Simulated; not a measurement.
**BH₄ (doublet): B3LYP, r2SCANh, BHLYP over a scan of the distance H1–H2 along a hydrogen transfer, cc-pVDZ**

How well do these functionals follow the top wave-function level for BH₄ (doublet) over a scan of the distance H1–H2 along a hydrogen transfer?

The runs use an electronic-structure code, Gaussian basis; cc-pVDZ, all electrons in the functionals.

To be run: B3LYP, r2SCANh, BHLYP, at 0.693 Å; 0.745 Å; 0.826 Å; 0.907 Å; 0.988 Å; 1.068 Å; 1.149 Å; 1.230 Å; 1.311 Å.

2 further runs of the same task are left out: 2 for a known fault of the program.

## 1. The system

The geometry derives from fragments relaxed apart (PBE0/def2-TZVP) and kept rigid, so it is no stationary point. A hydrogen atom is moved between rigid fragments.

5 atoms, charge 0, spin multiplicity 2.

Atoms are counted from 1 here; the program's logs count them from 0.

Bond lengths: H1–H2 0.745 Å, B3–H4 1.191 Å, B3–H5 1.191 Å. Angles: H4–B3–H5 129.4°.

No dispersion term is added. B3LYP takes the VWN-RPA correlation.

The geometry shown and the zero of energy belong to the point 0.745 Å. The yardstick, FCI, and other wave-function levels (R restricted, U unrestricted, valence and pair active spaces) come from earlier runs.

## 2. B3LYP, 0.693 Å

Contents of in.yaml:

```yaml
crystal:
  periodic: [false, false, false]
  atoms:
    - {symbol: H, position_ang: [-2.260241, 0.000000, 0.000000]}
    - {symbol: H, position_ang: [-1.567241, 0.000000, 0.000000]}
    - {symbol: B, position_ang: [0.220759, 0.000000, 0.000000]}
    - {symbol: H, position_ang: [0.729832, 0.000000, 1.077008]}
    - {symbol: H, position_ang: [0.729832, 0.000000, -1.077008]}
basis:
  gaussian: {orbitals: cc-pVDZ}
magnetization: {spin_polarized: true, initial_magnetization: 1}
hamiltonian: {xc: {name: B3LYP}}
```

Launch:

```
$ dft run in.yaml --threads 1 --pin off --events-out ev --progress --plain --max-ram 4096MiB --backend cpu
```

The log of the run, shortened:

```text
Functional definition: B3LYP
  name "B3LYP"
  cite "Stephens, Devlin, Chabalowski & Frisch, J. Phys. Chem. 98, 11623 (1994) doi:10.1021/j100096a001"
  cite "Becke, Phys. Rev. A 38, 3098 (1988) doi:10.1103/PhysRevA.38.3098"
  cite "Lee, Yang & Parr, Phys. Rev. B 37, 785 (1988) doi:10.1103/PhysRevB.37.785"
  cite "Vosko, Wilk & Nusair, Can. J. Phys. 58, 1200 (1980) doi:10.1139/p80-159"
[...]
386 factors; their error is unknown
[...]
mean field -737.19795771 eV, -27.0915252552 hartree, gradient 1.8e-5 eV, S^2 0.753101; 1 other end points of the search recorded, 0 dependent functions left out
reference -737.19814977 eV, -27.0915323134 hartree; 5, 4 occupied and 29, 30 virtual orbitals, 386 factors
Total energy: -737.19814977 eV, -27.0915323134 hartree
```

Run time: 0.55 s. Hardware: 1 thread of AMD EPYC 7R13, shared host.

From the report: ⟨S²⟩ of the determinant 0.753 (pure doublet: 0.75).

## 3. B3LYP, 0.745 Å

Contents of in.yaml:

```yaml
crystal:
  periodic: [false, false, false]
  atoms:
    - {symbol: H, position_ang: [-2.263773, 0.000000, 0.000000]}
    - {symbol: H, position_ang: [-1.518773, 0.000000, 0.000000]}
    - {symbol: B, position_ang: [0.217227, 0.000000, 0.000000]}
    - {symbol: H, position_ang: [0.726300, 0.000000, 1.077008]}
    - {symbol: H, position_ang: [0.726301, 0.000000, -1.077008]}
basis:
  gaussian: {orbitals: cc-pVDZ}
magnetization: {spin_polarized: true, initial_magnetization: 1}
hamiltonian: {xc: {name: B3LYP}}
```

Launched as before.

The log of the run, shortened:

```text
Functional definition: B3LYP
  name "B3LYP"
  cite "Stephens, Devlin, Chabalowski & Frisch, J. Phys. Chem. 98, 11623 (1994) doi:10.1021/j100096a001"
  cite "Becke, Phys. Rev. A 38, 3098 (1988) doi:10.1103/PhysRevA.38.3098"
  cite "Lee, Yang & Parr, Phys. Rev. B 37, 785 (1988) doi:10.1103/PhysRevB.37.785"
  cite "Vosko, Wilk & Nusair, Can. J. Phys. 58, 1200 (1980) doi:10.1139/p80-159"
[...]
386 factors; their error is unknown
[...]
mean field -737.33392607 eV, -27.0965220001 hartree, gradient 2.2e-5 eV, S^2 0.753892; 1 other end points of the search recorded, 0 dependent functions left out
reference -737.33412213 eV, -27.0965292054 hartree; 5, 4 occupied and 29, 30 virtual orbitals, 386 factors
Total energy: -737.33412213 eV, -27.0965292054 hartree
```

It took 0.55 s on 1 thread of AMD EPYC 7R13, shared host.

From the report: ⟨S²⟩ of the determinant 0.754 (pure doublet: 0.75).

## 4. B3LYP, 0.826 Å

Contents of in.yaml:

```yaml
crystal:
  periodic: [false, false, false]
  atoms:
    - {symbol: H, position_ang: [-2.269273, 0.000000, 0.000000]}
    - {symbol: H, position_ang: [-1.443273, 0.000000, 0.000000]}
    - {symbol: B, position_ang: [0.211727, 0.000000, 0.000000]}
    - {symbol: H, position_ang: [0.720800, 0.000000, 1.077008]}
    - {symbol: H, position_ang: [0.720800, 0.000000, -1.077008]}
basis:
  gaussian: {orbitals: cc-pVDZ}
magnetization: {spin_polarized: true, initial_magnetization: 1}
hamiltonian: {xc: {name: B3LYP}}
```

The command is unchanged.

The log of the run, shortened:

```text
Functional definition: B3LYP
  name "B3LYP"
  cite "Stephens, Devlin, Chabalowski & Frisch, J. Phys. Chem. 98, 11623 (1994) doi:10.1021/j100096a001"
  cite "Becke, Phys. Rev. A 38, 3098 (1988) doi:10.1103/PhysRevA.38.3098"
  cite "Lee, Yang & Parr, Phys. Rev. B 37, 785 (1988) doi:10.1103/PhysRevB.37.785"
  cite "Vosko, Wilk & Nusair, Can. J. Phys. 58, 1200 (1980) doi:10.1139/p80-159"
[...]
386 factors; their error is unknown
[...]
mean field -737.40254192 eV, -27.0990435860 hartree, gradient 2.7e-5 eV, S^2 0.755475; 1 other end points of the search recorded, 0 dependent functions left out
reference -737.40274424 eV, -27.0990510213 hartree; 5, 4 occupied and 29, 30 virtual orbitals, 386 factors
Total energy: -737.40274424 eV, -27.0990510213 hartree
```

It took 0.55 s on 1 thread of AMD EPYC 7R13, shared host.

From the report: ⟨S²⟩ of the determinant 0.755 (pure doublet: 0.75).

From 0.745 Å: -0.069 eV.

## 5. B3LYP, 0.907 Å

Contents of in.yaml:

```yaml
crystal:
  periodic: [false, false, false]
  atoms:
    - {symbol: H, position_ang: [-2.274774, 0.000000, 0.000000]}
    - {symbol: H, position_ang: [-1.367774, 0.000000, 0.000000]}
    - {symbol: B, position_ang: [0.206226, 0.000000, 0.000000]}
    - {symbol: H, position_ang: [0.715299, 0.000000, 1.077008]}
    - {symbol: H, position_ang: [0.715299, 0.000000, -1.077008]}
basis:
  gaussian: {orbitals: cc-pVDZ}
magnetization: {spin_polarized: true, initial_magnetization: 1}
hamiltonian: {xc: {name: B3LYP}}
```

Launched as before.

The log of the run, shortened:

```text
Functional definition: B3LYP
  name "B3LYP"
  cite "Stephens, Devlin, Chabalowski & Frisch, J. Phys. Chem. 98, 11623 (1994) doi:10.1021/j100096a001"
  cite "Becke, Phys. Rev. A 38, 3098 (1988) doi:10.1103/PhysRevA.38.3098"
  cite "Lee, Yang & Parr, Phys. Rev. B 37, 785 (1988) doi:10.1103/PhysRevB.37.785"
  cite "Vosko, Wilk & Nusair, Can. J. Phys. 58, 1200 (1980) doi:10.1139/p80-159"
[...]
386 factors; their error is unknown
[...]
mean field -737.40054261 eV, -27.0989701130 hartree, gradient 3.0e-5 eV, S^2 0.756956; 1 other end points of the search recorded, 0 dependent functions left out
reference -737.40074976 eV, -27.0989777255 hartree; 5, 4 occupied and 29, 30 virtual orbitals, 386 factors
Total energy: -737.40074976 eV, -27.0989777255 hartree
```

Wall time 0.52 s (1 thread of AMD EPYC 7R13, shared host).

From the report: ⟨S²⟩ of the determinant 0.757 (pure doublet: 0.75).

From 0.745 Å: -0.067 eV.

## 6. B3LYP, 0.988 Å

Contents of in.yaml:

```yaml
crystal:
  periodic: [false, false, false]
  atoms:
    - {symbol: H, position_ang: [-2.280274, 0.000000, 0.000000]}
    - {symbol: H, position_ang: [-1.292274, 0.000000, 0.000000]}
    - {symbol: B, position_ang: [0.200726, 0.000000, 0.000000]}
    - {symbol: H, position_ang: [0.709799, 0.000000, 1.077008]}
    - {symbol: H, position_ang: [0.709799, 0.000000, -1.077008]}
basis:
  gaussian: {orbitals: cc-pVDZ}
magnetization: {spin_polarized: true, initial_magnetization: 1}
hamiltonian: {xc: {name: B3LYP}}
```

Launched as before.

The log of the run, shortened:

```text
Functional definition: B3LYP
  name "B3LYP"
  cite "Stephens, Devlin, Chabalowski & Frisch, J. Phys. Chem. 98, 11623 (1994) doi:10.1021/j100096a001"
  cite "Becke, Phys. Rev. A 38, 3098 (1988) doi:10.1103/PhysRevA.38.3098"
  cite "Lee, Yang & Parr, Phys. Rev. B 37, 785 (1988) doi:10.1103/PhysRevB.37.785"
  cite "Vosko, Wilk & Nusair, Can. J. Phys. 58, 1200 (1980) doi:10.1139/p80-159"
[...]
386 factors; their error is unknown
[...]
mean field -737.40067890 eV, -27.0989751214 hartree, gradient 2.9e-5 eV, S^2 0.757444; 1 other end points of the search recorded, 0 dependent functions left out
reference -737.40088868 eV, -27.0989828305 hartree; 5, 4 occupied and 29, 30 virtual orbitals, 386 factors
Total energy: -737.40088868 eV, -27.0989828305 hartree
```

Wall time 0.52 s (1 thread of AMD EPYC 7R13, shared host).

From the report: ⟨S²⟩ of the determinant 0.757 (pure doublet: 0.75).

From 0.745 Å: -0.067 eV.

## 7. B3LYP, 1.068 Å

Contents of in.yaml:

```yaml
crystal:
  periodic: [false, false, false]
  atoms:
    - {symbol: H, position_ang: [-2.285707, 0.000000, 0.000000]}
    - {symbol: H, position_ang: [-1.217707, 0.000000, 0.000000]}
    - {symbol: B, position_ang: [0.195293, 0.000000, 0.000000]}
    - {symbol: H, position_ang: [0.704366, 0.000000, 1.077008]}
    - {symbol: H, position_ang: [0.704366, 0.000000, -1.077008]}
basis:
  gaussian: {orbitals: cc-pVDZ}
magnetization: {spin_polarized: true, initial_magnetization: 1}
hamiltonian: {xc: {name: B3LYP}}
```

Same command.

The log of the run, shortened:

```text
Functional definition: B3LYP
  name "B3LYP"
  cite "Stephens, Devlin, Chabalowski & Frisch, J. Phys. Chem. 98, 11623 (1994) doi:10.1021/j100096a001"
  cite "Becke, Phys. Rev. A 38, 3098 (1988) doi:10.1103/PhysRevA.38.3098"
  cite "Lee, Yang & Parr, Phys. Rev. B 37, 785 (1988) doi:10.1103/PhysRevB.37.785"
  cite "Vosko, Wilk & Nusair, Can. J. Phys. 58, 1200 (1980) doi:10.1139/p80-159"
[...]
386 factors; their error is unknown
[...]
mean field -737.43043496 eV, -27.1000686365 hartree, gradient 2.3e-5 eV, S^2 0.756634; 1 other end points of the search recorded, 0 dependent functions left out
reference -737.43064583 eV, -27.1000763857 hartree; 5, 4 occupied and 29, 30 virtual orbitals, 386 factors
Total energy: -737.43064583 eV, -27.1000763857 hartree
```

It took 0.52 s on 1 thread of AMD EPYC 7R13, shared host.

From the report: ⟨S²⟩ of the determinant 0.757 (pure doublet: 0.75).

From 0.745 Å: -0.097 eV.

## 8. B3LYP, 1.149 Å

Contents of in.yaml:

```yaml
crystal:
  periodic: [false, false, false]
  atoms:
    - {symbol: H, position_ang: [-2.291207, 0.000000, 0.000000]}
    - {symbol: H, position_ang: [-1.142207, 0.000000, 0.000000]}
    - {symbol: B, position_ang: [0.189793, 0.000000, 0.000000]}
    - {symbol: H, position_ang: [0.698866, 0.000000, 1.077008]}
    - {symbol: H, position_ang: [0.698866, 0.000000, -1.077008]}
basis:
  gaussian: {orbitals: cc-pVDZ}
magnetization: {spin_polarized: true, initial_magnetization: 1}
hamiltonian: {xc: {name: B3LYP}}
```

Launched as before.

The log of the run, shortened:

```text
Functional definition: B3LYP
  name "B3LYP"
  cite "Stephens, Devlin, Chabalowski & Frisch, J. Phys. Chem. 98, 11623 (1994) doi:10.1021/j100096a001"
  cite "Becke, Phys. Rev. A 38, 3098 (1988) doi:10.1103/PhysRevA.38.3098"
  cite "Lee, Yang & Parr, Phys. Rev. B 37, 785 (1988) doi:10.1103/PhysRevB.37.785"
  cite "Vosko, Wilk & Nusair, Can. J. Phys. 58, 1200 (1980) doi:10.1139/p80-159"
[...]
386 factors; their error is unknown
[...]
mean field -737.47992958 eV, -27.1018875304 hartree, gradient 1.6e-5 eV, S^2 0.755104; 0 other end points of the search recorded, 0 dependent functions left out
reference -737.48014097 eV, -27.1018952987 hartree; 5, 4 occupied and 29, 30 virtual orbitals, 386 factors
Total energy: -737.48014097 eV, -27.1018952987 hartree
```

Run time: 0.46 s. Hardware: 1 thread of AMD EPYC 7R13, shared host.

From the report: ⟨S²⟩ of the determinant 0.755 (pure doublet: 0.75).

From 0.745 Å: -0.146 eV.

## 9. B3LYP, 1.230 Å

Contents of in.yaml:

```yaml
crystal:
  periodic: [false, false, false]
  atoms:
    - {symbol: H, position_ang: [-2.296708, 0.000000, 0.000000]}
    - {symbol: H, position_ang: [-1.066708, 0.000000, 0.000000]}
    - {symbol: B, position_ang: [0.184292, 0.000000, 0.000000]}
    - {symbol: H, position_ang: [0.693365, 0.000000, 1.077008]}
    - {symbol: H, position_ang: [0.693365, 0.000000, -1.077008]}
basis:
  gaussian: {orbitals: cc-pVDZ}
magnetization: {spin_polarized: true, initial_magnetization: 1}
hamiltonian: {xc: {name: B3LYP}}
```

Same command.

The log of the run, shortened:

```text
Functional definition: B3LYP
  name "B3LYP"
  cite "Stephens, Devlin, Chabalowski & Frisch, J. Phys. Chem. 98, 11623 (1994) doi:10.1021/j100096a001"
  cite "Becke, Phys. Rev. A 38, 3098 (1988) doi:10.1103/PhysRevA.38.3098"
  cite "Lee, Yang & Parr, Phys. Rev. B 37, 785 (1988) doi:10.1103/PhysRevB.37.785"
  cite "Vosko, Wilk & Nusair, Can. J. Phys. 58, 1200 (1980) doi:10.1139/p80-159"
[...]
386 factors; their error is unknown
[...]
mean field -737.50977285 eV, -27.1029842502 hartree, gradient 9.0e-6 eV, S^2 0.753617; 0 other end points of the search recorded, 0 dependent functions left out
reference -737.50998467 eV, -27.1029920345 hartree; 5, 4 occupied and 29, 30 virtual orbitals, 386 factors
Total energy: -737.50998467 eV, -27.1029920345 hartree
```

It took 0.46 s on 1 thread of AMD EPYC 7R13, shared host.

From the report: ⟨S²⟩ of the determinant 0.754 (pure doublet: 0.75).

From 0.745 Å: -0.176 eV.

## 10. B3LYP, 1.311 Å

Contents of in.yaml:

```yaml
crystal:
  periodic: [false, false, false]
  atoms:
    - {symbol: H, position_ang: [-2.302209, 0.000000, 0.000000]}
    - {symbol: H, position_ang: [-0.991209, 0.000000, 0.000000]}
    - {symbol: B, position_ang: [0.178791, 0.000000, 0.000000]}
    - {symbol: H, position_ang: [0.687865, 0.000000, 1.077008]}
    - {symbol: H, position_ang: [0.687865, 0.000000, -1.077008]}
basis:
  gaussian: {orbitals: cc-pVDZ}
magnetization: {spin_polarized: true, initial_magnetization: 1}
hamiltonian: {xc: {name: B3LYP}}
```

The command is unchanged.

The log of the run, shortened:

```text
Functional definition: B3LYP
  name "B3LYP"
  cite "Stephens, Devlin, Chabalowski & Frisch, J. Phys. Chem. 98, 11623 (1994) doi:10.1021/j100096a001"
  cite "Becke, Phys. Rev. A 38, 3098 (1988) doi:10.1103/PhysRevA.38.3098"
  cite "Lee, Yang & Parr, Phys. Rev. B 37, 785 (1988) doi:10.1103/PhysRevB.37.785"
  cite "Vosko, Wilk & Nusair, Can. J. Phys. 58, 1200 (1980) doi:10.1139/p80-159"
[...]
386 factors; their error is unknown
[...]
mean field -737.46113667 eV, -27.1011969034 hartree, gradient 4.5e-5 eV, S^2 0.752504; 0 other end points of the search recorded, 0 dependent functions left out
reference -737.46134893 eV, -27.1012047038 hartree; 5, 4 occupied and 29, 30 virtual orbitals, 386 factors
Total energy: -737.46134893 eV, -27.1012047038 hartree
```

It took 0.46 s on 1 thread of AMD EPYC 7R13, shared host.

From the report: ⟨S²⟩ of the determinant 0.753 (pure doublet: 0.75).

From 0.745 Å: -0.127 eV.

## 11. r2SCANh, 0.693 Å

Contents of in.yaml:

```yaml
crystal:
  periodic: [false, false, false]
  atoms:
    - {symbol: H, position_ang: [-2.260241, 0.000000, 0.000000]}
    - {symbol: H, position_ang: [-1.567241, 0.000000, 0.000000]}
    - {symbol: B, position_ang: [0.220759, 0.000000, 0.000000]}
    - {symbol: H, position_ang: [0.729832, 0.000000, 1.077008]}
    - {symbol: H, position_ang: [0.729832, 0.000000, -1.077008]}
basis:
  gaussian: {orbitals: cc-pVDZ}
magnetization: {spin_polarized: true, initial_magnetization: 1}
hamiltonian: {xc: {name: r2SCANh}}
```

Same command.

The log of the run, shortened:

```text
Functional definition: r2SCANh
  name "r2SCANh"
  cite "Bursch, Neugebauer, Ehlert & Grimme, J. Chem. Phys. 156, 134105 (2022) doi:10.1063/5.0086040"
  cite "Furness, Kaplan, Ning, Perdew & Sun, J. Phys. Chem. Lett. 11, 8208 (2020) doi:10.1021/acs.jpclett.0c02405"
  cite "Furness, Kaplan, Ning, Perdew & Sun, J. Phys. Chem. Lett. 11, 9248 (2020) doi:10.1021/acs.jpclett.0c03077"
  parent r2scan
[...]
386 factors; their error is unknown
[...]
mean field -736.26538597 eV, -27.0572538760 hartree, gradient 1.0e-5 eV, S^2 0.755979; 1 other end points of the search recorded, 0 dependent functions left out
reference -736.26539480 eV, -27.0572542002 hartree; 5, 4 occupied and 29, 30 virtual orbitals, 386 factors
Total energy: -736.26539480 eV, -27.0572542002 hartree
```

Wall time 1.4 s (1 thread of AMD EPYC 7R13, shared host).

From the report: ⟨S²⟩ of the determinant 0.756 (pure doublet: 0.75).

## 12. r2SCANh, 0.745 Å

Contents of in.yaml:

```yaml
crystal:
  periodic: [false, false, false]
  atoms:
    - {symbol: H, position_ang: [-2.263773, 0.000000, 0.000000]}
    - {symbol: H, position_ang: [-1.518773, 0.000000, 0.000000]}
    - {symbol: B, position_ang: [0.217227, 0.000000, 0.000000]}
    - {symbol: H, position_ang: [0.726300, 0.000000, 1.077008]}
    - {symbol: H, position_ang: [0.726301, 0.000000, -1.077008]}
basis:
  gaussian: {orbitals: cc-pVDZ}
magnetization: {spin_polarized: true, initial_magnetization: 1}
hamiltonian: {xc: {name: r2SCANh}}
```

Same command.

The log of the run, shortened:

```text
Functional definition: r2SCANh
  name "r2SCANh"
  cite "Bursch, Neugebauer, Ehlert & Grimme, J. Chem. Phys. 156, 134105 (2022) doi:10.1063/5.0086040"
  cite "Furness, Kaplan, Ning, Perdew & Sun, J. Phys. Chem. Lett. 11, 8208 (2020) doi:10.1021/acs.jpclett.0c02405"
  cite "Furness, Kaplan, Ning, Perdew & Sun, J. Phys. Chem. Lett. 11, 9248 (2020) doi:10.1021/acs.jpclett.0c03077"
  parent r2scan
[...]
386 factors; their error is unknown
[...]
mean field -736.39635883 eV, -27.0620670396 hartree, gradient 1.2e-5 eV, S^2 0.757188; 1 other end points of the search recorded, 0 dependent functions left out
reference -736.39636774 eV, -27.0620673672 hartree; 5, 4 occupied and 29, 30 virtual orbitals, 386 factors
Total energy: -736.39636774 eV, -27.0620673672 hartree
```

It took 1.1 s on 1 thread of AMD EPYC 7R13, shared host.

From the report: ⟨S²⟩ of the determinant 0.757 (pure doublet: 0.75).

## 13. r2SCANh, 0.826 Å

Contents of in.yaml:

```yaml
crystal:
  periodic: [false, false, false]
  atoms:
    - {symbol: H, position_ang: [-2.269273, 0.000000, 0.000000]}
    - {symbol: H, position_ang: [-1.443273, 0.000000, 0.000000]}
    - {symbol: B, position_ang: [0.211727, 0.000000, 0.000000]}
    - {symbol: H, position_ang: [0.720800, 0.000000, 1.077008]}
    - {symbol: H, position_ang: [0.720800, 0.000000, -1.077008]}
basis:
  gaussian: {orbitals: cc-pVDZ}
magnetization: {spin_polarized: true, initial_magnetization: 1}
hamiltonian: {xc: {name: r2SCANh}}
```

The command is unchanged.

The log of the run, shortened:

```text
Functional definition: r2SCANh
  name "r2SCANh"
  cite "Bursch, Neugebauer, Ehlert & Grimme, J. Chem. Phys. 156, 134105 (2022) doi:10.1063/5.0086040"
  cite "Furness, Kaplan, Ning, Perdew & Sun, J. Phys. Chem. Lett. 11, 8208 (2020) doi:10.1021/acs.jpclett.0c02405"
  cite "Furness, Kaplan, Ning, Perdew & Sun, J. Phys. Chem. Lett. 11, 9248 (2020) doi:10.1021/acs.jpclett.0c03077"
  parent r2scan
[...]
386 factors; their error is unknown
[...]
mean field -736.45803929 eV, -27.0643337547 hartree, gradient 1.0e-5 eV, S^2 0.759548; 1 other end points of the search recorded, 0 dependent functions left out
reference -736.45804829 eV, -27.0643340856 hartree; 5, 4 occupied and 29, 30 virtual orbitals, 386 factors
Total energy: -736.45804829 eV, -27.0643340856 hartree
```

Run time: 1 s. Hardware: 1 thread of AMD EPYC 7R13, shared host.

From the report: ⟨S²⟩ of the determinant 0.760 (pure doublet: 0.75).

From 0.745 Å: -0.062 eV.

## 14. r2SCANh, 0.907 Å

Contents of in.yaml:

```yaml
crystal:
  periodic: [false, false, false]
  atoms:
    - {symbol: H, position_ang: [-2.274774, 0.000000, 0.000000]}
    - {symbol: H, position_ang: [-1.367774, 0.000000, 0.000000]}
    - {symbol: B, position_ang: [0.206226, 0.000000, 0.000000]}
    - {symbol: H, position_ang: [0.715299, 0.000000, 1.077008]}
    - {symbol: H, position_ang: [0.715299, 0.000000, -1.077008]}
basis:
  gaussian: {orbitals: cc-pVDZ}
magnetization: {spin_polarized: true, initial_magnetization: 1}
hamiltonian: {xc: {name: r2SCANh}}
```

Launched as before.

The log of the run, shortened:

```text
Functional definition: r2SCANh
  name "r2SCANh"
  cite "Bursch, Neugebauer, Ehlert & Grimme, J. Chem. Phys. 156, 134105 (2022) doi:10.1063/5.0086040"
  cite "Furness, Kaplan, Ning, Perdew & Sun, J. Phys. Chem. Lett. 11, 8208 (2020) doi:10.1021/acs.jpclett.0c02405"
  cite "Furness, Kaplan, Ning, Perdew & Sun, J. Phys. Chem. Lett. 11, 9248 (2020) doi:10.1021/acs.jpclett.0c03077"
  parent r2scan
[...]
386 factors; their error is unknown
[...]
mean field -736.45166744 eV, -27.0640995936 hartree, gradient 1.4e-5 eV, S^2 0.761650; 1 other end points of the search recorded, 0 dependent functions left out
reference -736.45167640 eV, -27.0640999227 hartree; 5, 4 occupied and 29, 30 virtual orbitals, 386 factors
Total energy: -736.45167640 eV, -27.0640999227 hartree
```

Wall time 1 s (1 thread of AMD EPYC 7R13, shared host).

From the report: ⟨S²⟩ of the determinant 0.762 (pure doublet: 0.75).

From 0.745 Å: -0.055 eV.

## 15. r2SCANh, 0.988 Å

Contents of in.yaml:

```yaml
crystal:
  periodic: [false, false, false]
  atoms:
    - {symbol: H, position_ang: [-2.280274, 0.000000, 0.000000]}
    - {symbol: H, position_ang: [-1.292274, 0.000000, 0.000000]}
    - {symbol: B, position_ang: [0.200726, 0.000000, 0.000000]}
    - {symbol: H, position_ang: [0.709799, 0.000000, 1.077008]}
    - {symbol: H, position_ang: [0.709799, 0.000000, -1.077008]}
basis:
  gaussian: {orbitals: cc-pVDZ}
magnetization: {spin_polarized: true, initial_magnetization: 1}
hamiltonian: {xc: {name: r2SCANh}}
```

Launched as before.

The log of the run, shortened:

```text
Functional definition: r2SCANh
  name "r2SCANh"
  cite "Bursch, Neugebauer, Ehlert & Grimme, J. Chem. Phys. 156, 134105 (2022) doi:10.1063/5.0086040"
  cite "Furness, Kaplan, Ning, Perdew & Sun, J. Phys. Chem. Lett. 11, 8208 (2020) doi:10.1021/acs.jpclett.0c02405"
  cite "Furness, Kaplan, Ning, Perdew & Sun, J. Phys. Chem. Lett. 11, 9248 (2020) doi:10.1021/acs.jpclett.0c03077"
  parent r2scan
[...]
386 factors; their error is unknown
[...]
mean field -736.45237013 eV, -27.0641254170 hartree, gradient 4.0e-5 eV, S^2 0.762086; 1 other end points of the search recorded, 0 dependent functions left out
reference -736.45237897 eV, -27.0641257419 hartree; 5, 4 occupied and 29, 30 virtual orbitals, 386 factors
Total energy: -736.45237897 eV, -27.0641257419 hartree
```

Run time: 0.98 s. Hardware: 1 thread of AMD EPYC 7R13, shared host.

From the report: ⟨S²⟩ of the determinant 0.762 (pure doublet: 0.75).

From 0.745 Å: -0.056 eV.

[end of part 1 of 2]
